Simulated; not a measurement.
We consider CsCl-type TlCl, described by r²SCAN (plane waves, PAW).

Computed at the level's own relaxed cell.

The run gives ω_TO = 46 cm⁻¹, ω_LO = 162 cm⁻¹ and ε∞ = 4.93.

### Question
What static dielectric constant follows from the Lyddane–Sachs–Teller relation?

### Answer
ε0 = ε∞ (ω_LO/ω_TO)² = 4.93 × (162/46)² = 61.1. The run reports 60.7, which rests on the same charges and ε∞, so the match is no test.

Settings: plane-wave cutoff 600 eV, 6×6×6 k mesh, finite displacements, scalar-relativistic PAW data made under PBE.

Measured, for comparison: static dielectric constant 32.6, high-frequency dielectric constant 4.76 (300 K, not corrected to a static lattice; as tabulated in Rakita et al. (2019), arXiv:1907.03971). Computed (rounded) less measured: static dielectric constant +86 %, high-frequency dielectric constant +4 %.

The program is a code for electronic structure.
